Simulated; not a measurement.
# Na₂− (doublet): one geometry, many settings at distance Na1–Na2 = 3.798 Å, part 2 of 2

Gaussian basis; the settings change from run to run.

### 7 MRCISD+Q(1,4)/6-31++G**

The input, in.yaml:

```yaml
crystal:
  periodic: [false, false, false]
  atoms:
    - {symbol: Na, position_ang: [0.000000, 0.000000, 0.000000]}
    - {symbol: Na, position_ang: [0.000000, 0.000000, 3.798000]}
basis:
  gaussian: {orbitals: "6-31++G**"}
total_charge: -1
magnetization: {spin_polarized: false, initial_magnetization: 1}
correlation: {method: fic_mrcisd_q, electrons: outside_noble_gas, active_space: {window: {electrons: 1, orbitals: 4}, states: [{multiplicity: 2, weights: [1, 0.5, 0.5, 1]}], root: 2}}
scf: {lower_state_search: off}
```

Launch:

```bash
$ dft run in.yaml --threads 1 --pin off --events-out ev --progress --plain --max-ram 2393MiB
```

Output (excerpt; [...] marks lines left out):

```text
Functional definition: HF
  name "HF"
  cite "Fock, Z. Phys. 61, 126 (1930) doi:10.1007/BF01340294"
  parent pbe
[...]
665 factors; integrals over basis functions are off by at most 1.4e-7 eV
[...]
mean field -8807.96750732 eV, -323.6868356392 hartree, gradient 2.1e-6 eV, S^2 0.750000; 0 other end points of the search recorded, 0 dependent functions left out
reference -8807.96750732 eV, -323.6868356392 hartree; 12, 11 occupied and 34, 35 virtual orbitals, 665 factors
state -8807.94198932 eV, -323.6858978702 hartree
state -8807.33104126 eV, -323.6634459430 hartree
state -8807.33104126 eV, -323.6634459430 hartree
state -8807.31765620 eV, -323.6629540510 hartree
contracted CI cycle   1: correlation 0.00000000 eV, 0.0000000000 hartree, residual 3.05e0 eV
contracted CI cycle   2: correlation -0.86403729 eV, -0.0317527848 hartree, residual 9.72e-1 eV
[...]
contracted CI cycle  12: correlation -0.85333884 eV, -0.0313596239 hartree, residual 8.60e-4 eV
contracted CI cycle  13: correlation -0.85333891 eV, -0.0313596265 hartree, residual 3.01e-4 eV
contracted CI cycle  14: correlation -0.85333892 eV, -0.0313596269 hartree, residual 1.49e-4 eV
contracted CI cycle  15: correlation -0.85333893 eV, -0.0313596271 hartree, residual 1.35e-4 eV
contracted CI cycle  16: correlation -0.85333893 eV, -0.0313596272 hartree, residual 9.45e-5 eV
contracted CI cycle  17: correlation -0.85333893 eV, -0.0313596272 hartree, residual 3.77e-5 eV
contracted CI cycle  18: correlation -0.85333893 eV, -0.0313596272 hartree, residual 1.56e-5 eV
contracted CI cycle  19: correlation -0.85333893 eV, -0.0313596272 hartree, residual 5.69e-6 eV
state -8807.31765620 eV, -323.6629540510 hartree; corrected -8808.41526650 eV, -323.7032904855 hartree
Total energy: -8808.31779297 eV, -323.6997083993 hartree
Checks for a lower state left out: stability, starts, cluster_reference, orbital_swaps, neighbouring_geometries, increment
```

It took 2.8 s on 1 thread of Arm Neoverse V1, shared host.

From the report: 1 determinant; active occupations (of the averaged states) 0.33, 0.33, 0.17, 0.17.

### 8 CASCI(3,2)/pcseg-2

The input, in.yaml:

```yaml
crystal:
  periodic: [false, false, false]
  atoms:
    - {symbol: Na, position_ang: [0.000000, 0.000000, 0.000000]}
    - {symbol: Na, position_ang: [0.000000, 0.000000, 3.798000]}
basis:
  gaussian: {orbitals: pcseg-2}
total_charge: -1
magnetization: {spin_polarized: false, initial_magnetization: 1}
hamiltonian: {pseudopotentials: {relativity: scalar}}
correlation: {active_space: {window: {electrons: 3, orbitals: 2}, fixed_orbitals: true}}
output: {forces: true}
```

Launched as before.

Output (excerpt; [...] marks lines left out):

```text
Functional definition: HF
  name "HF"
  cite "Fock, Z. Phys. 61, 126 (1930) doi:10.1007/BF01340294"
  parent pbe
[...]
330 factors; integrals over basis functions are off by at most 5.0e-4 eV
[...]
mean field -8818.95024985 eV, -324.0904439828 hartree, gradient 3.1e-6 eV, S^2 0.750000; 7 other end points of the search recorded, 0 dependent functions left out
reference -8818.95024985 eV, -324.0904439828 hartree; 12, 11 occupied and 26, 27 virtual orbitals, 330 factors
state -8818.95024985 eV, -324.0904439828 hartree
[...]
Total energy: -8818.95024985 eV, -324.0904439828 hartree
Relativity: scalar
Atom 0 at     0.000000     0.000000     0.000000 Å, force    -0.000000     0.000000    -0.023670 eV/Å
Atom 1 at     0.000000     0.000000     3.798000 Å, force     0.000000    -0.000000     0.023670 eV/Å
Dipole moment:     0.000000    -0.000000    -0.069750 e Å
```

Wall time 0.48 s (1 thread of Arm Neoverse V1, shared host).

From the report: 2 determinants; active occupations 2.00, 1.00. With so small a space the active step adds no correlation: the energy is the mean field's.

### 9 HF (ROHF)/6-31++G**

The input, in.yaml:

```yaml
crystal:
  periodic: [false, false, false]
  atoms:
    - {symbol: Na, position_ang: [0.000000, 0.000000, 0.000000]}
    - {symbol: Na, position_ang: [0.000000, 0.000000, 3.798000]}
basis:
  gaussian: {orbitals: "6-31++G**"}
total_charge: -1
magnetization: {spin_polarized: false, initial_magnetization: 1}
hamiltonian: {xc: hf}
output: {forces: true, orbitals: {seedname: orbitals}}
```

Same command.

Output (excerpt; [...] marks lines left out):

```text
Functional definition: HF
  name "HF"
  cite "Fock, Z. Phys. 61, 126 (1930) doi:10.1007/BF01340294"
  parent pbe
[...]
382 factors; integrals over basis functions are off by at most 6.6e-4 eV
[...]
mean field -8808.01266302 eV, -323.6884950806 hartree, gradient 2.1e-5 eV, S^2 0.750000; 6 other end points of the search recorded, 0 dependent functions left out
[...]
reference -8808.01266302 eV, -323.6884950806 hartree; 12, 11 occupied and 34, 35 virtual orbitals, 382 factors
Total energy: -8808.01266302 eV, -323.6884950806 hartree
Atom 0 at     0.000000     0.000000     0.000000 Å, force     0.000000    -0.000000     0.000446 eV/Å
Atom 1 at     0.000000     0.000000     3.798000 Å, force    -0.000000     0.000000    -0.000446 eV/Å
Dipole moment:    -0.000000     0.000000    -0.212365 e Å
```

It took 1.1 s on 1 thread of Arm Neoverse V1, shared host.

### 10 CASCI(3,4)/pcseg-2

The input, in.yaml:

```yaml
crystal:
  periodic: [false, false, false]
  atoms:
    - {symbol: Na, position_ang: [0.000000, 0.000000, 0.000000]}
    - {symbol: Na, position_ang: [0.000000, 0.000000, 3.798000]}
basis:
  gaussian: {orbitals: pcseg-2}
total_charge: -1
magnetization: {spin_polarized: false, initial_magnetization: 1}
correlation: {active_space: {window: {electrons: 3, orbitals: 4}, fixed_orbitals: true}}
```

Same command.

Output:

```text
Functional definition: HF
  name "HF"
  cite "Fock, Z. Phys. 61, 126 (1930) doi:10.1007/BF01340294"
  parent pbe
  exchange = exact_x
  correlation = 0
330 factors; integrals over basis functions are off by at most 5.0e-4 eV
mean field evaluation 1: about -8808.2115 eV, gradient 1.0e0 eV
mean field evaluation 2: about -8808.2158 eV, gradient 1.0e0 eV
mean field evaluation 4: about -8808.2365 eV, gradient 2.4e-1 eV
mean field evaluation 8: about -8808.2378 eV, gradient 1.0e-4 eV
mean field evaluation 16: about -8808.2784 eV, gradient 1.4e-1 eV
mean field evaluation 32: about -8808.2378 eV, gradient 4.1e-7 eV
mean field -8808.28169310 eV, -323.6983817537 hartree, gradient 1.8e-6 eV, S^2 0.750000; 7 other end points of the search recorded, 0 dependent functions left out
reference -8808.28169310 eV, -323.6983817537 hartree; 12, 11 occupied and 26, 27 virtual orbitals, 330 factors
state -8808.48425410 eV, -323.7058257330 hartree
Total energy: -8808.48425410 eV, -323.7058257330 hartree
```

Run time: 0.33 s. Hardware: 1 thread of Arm Neoverse V1, shared host.

From the report: 6 determinants; active occupations 1.93, 1.00, 0.04, 0.04.

### 11 All runs side by side

 † marks a result that the program doubts.

```tsv
level	correlated	functions	energy (eV)	time
MP2 on ROHF/6-31G*	all	38	-8808.6057	0.87 s
CASSCF(1,7)/6-31G (excited root 1 of an average, beside a point charge)		26	-8804.8795	0.33 s
NEVPT4(SD)(3,2)/def2-mTZVP (mean of several states)	valence	28	-8813.0292	0.75 s
CCSDT(Q)/STO-3G (on B3LYP orbitals) †	outside noble gas	18	-8676.4762	3.9 s
MRCISD+Q(relaxed)(3,2)/6-31G (mean of several states, beside a point charge)	outside noble gas	26	-8812.5545	0.6 s
MRCISD+Q(1,4)/6-31++G** (excited root 2 of an average)	outside noble gas	46	-8808.3178	2.8 s
CASCI(3,2)/pcseg-2 (relativity set)		38	-8818.9502	0.48 s
HF (ROHF)/6-31++G**		46	-8808.0127	1.1 s
CASCI(3,4)/pcseg-2		38	-8808.4843	0.33 s
```

### 12 Outcome

What follows sums up all 2 parts.

| quantity | value |
| --- | --- |
| runs | 9 |
| quickest | CASSCF(1,7)/6-31G (excited root 1 of an average, beside a point charge), 0.33 s |
| slowest | CCSDT(Q)/STO-3G (on B3LYP orbitals) †, 3.9 s |

Total energies in different bases, with other cores or another treatment of relativity can't be set against each other. CCSDT(Q)/STO-3G (on B3LYP orbitals) † took 12 times as long as CASSCF(1,7)/6-31G (excited root 1 of an average, beside a point charge); the jobs differ in more than the method.

The anion's highest level is positive in at least one run, so there the basis alone may hold the extra electron.
